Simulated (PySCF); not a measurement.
# A diatomic session: S₂

Aim: find the lowest electronic state of S₂, scan its bond at several levels of theory, and get bond length, wavenumber and dissociation energy from each curve.

Program: PySCF 2.14.0. Level of theory: S 6-31G(d,p), no relativity. These are calculated values, not measurements.

### 1 Input

A driver script around PySCF takes these settings:

```yaml
atoms: S, S
charge: 0
basis: S 6-31G(d,p)
Hamiltonian: no relativity
basis_functions: 36
electrons_treated: 32
masses_in_u: 31.9721, 31.9721
levels: PBE0, PBE, r²SCAN, B97-3, M06, TPSSh, ωB97X, HF, MP2, SCS-MP2, CCSD, CCSD(T)
grid: 80 radial by 434 angular points
occupations: held fixed by the projection of orbital angular momentum
dissociation_limit: S + S, each in its ground configuration
starting_distance_in_angstrom: 1.970
values_of_2S_to_try: 0, 2, 4
```

Launch:

```sh
OMP_NUM_THREADS=1 python dia.py task.json out
```

After this run come: First curve: PBE0; Other states along the same grid; PBE (GGA); r²SCAN; B97-3 (global hybrid GGA); M06 (hybrid meta-GGA); TPSSh (hybrid meta-GGA); ωB97X (range-separated hybrid); UHF (mean field); Correlated methods on the Hartree–Fock reference.

**Question.** What will these runs give? Wanted: for each run, Re; ωe; De.

**Answer**, as computed:

Lowest PBE0 solution found, without spin–orbit coupling: ³Σg⁻ (triplet), unpaired electrons π ↑↑. State 2 has its PBE0 minimum 0.25 eV higher, as a spin-mixed determinant (⟨S²⟩ = 1.01), so this is no gap between pure states. State 3 has its PBE0 minimum 1.08 eV higher. State 4 has its PBE0 minimum 3.73 eV higher. The other levels ran on the lowest alone.

| level | Re (Å) | ωe (cm⁻¹) | De (eV) |
| --- | --- | --- | --- |
| UHF | 1.877 | 813 | 1.75 |
| UHF-MP2 | 1.921 | 697 | 3.66 |
| UHF-SCS-MP2 | 1.913 | 717 | 3.38 |
| UHF-CCSD | 1.914 | 726 | 3.32 |
| UHF-CCSD(T) | 1.924 | 704 | 3.52 |
| PBE | 1.935 | 685 | 4.69 |
| r²SCAN | 1.918 | 712 | 4.47 |
| TPSSh | 1.919 | 710 | 4.26 |
| PBE0 | 1.906 | 738 | 4.26 |
| B97-3 | 1.917 | 721 | 4.33 |
| M06 | 1.916 | 721 | 4.23 |
| ωB97X | 1.890 | 778 | 4.09 |
| measured | 1.8892 | 725.65 | n/a |

De is counted to S + S in their ground configurations.

Measured values: Huber and Herzberg, Constants of Diatomic Molecules, 1979.

Differences from the measured constants:

| level | Re (mÅ) | ωe (%) |
| --- | --- | --- |
| UHF | -12 | +12.0 |
| UHF-MP2 | +32 | -4.0 |
| UHF-SCS-MP2 | +24 | -1.1 |
| UHF-CCSD | +25 | +0.1 |
| UHF-CCSD(T) | +35 | -3.0 |
| PBE | +46 | -5.7 |
| r²SCAN | +28 | -1.9 |
| TPSSh | +30 | -2.1 |
| PBE0 | +17 | +1.7 |
| B97-3 | +28 | -0.7 |
| M06 | +27 | -0.7 |
| ωB97X | +1 | +7.2 |

What this shows: Against the measured constants, the bond length is nearest at ωB97X (+1 mÅ) and farthest at PBE (+46 mÅ); the wavenumber is nearest at UHF-CCSD (+0.1 %) and farthest at UHF (+12.0 %). Hartree–Fock makes the bond too short and too stiff against this reference, as it mostly does. PBE gives a bond that is too long and too soft, as GGAs tend to. In a basis this small the correlated methods are far from their limit, so the ranking is that of method and basis together. Among the levels with a De in the table, it runs from 1.75 eV (UHF) to 4.69 eV (PBE).

Correlated steps freeze 10 core orbitals. At UHF the stretched side of the curve climbs above De, by a hump or because the determinant held fixed goes to a higher limit.

**Sources of the measured values.**

From Huber and Herzberg, Constants of Diatomic Molecules, 1979, for the gas: bond length Re 1.8892 Å; harmonic wavenumber ωe 725.65 cm⁻¹.
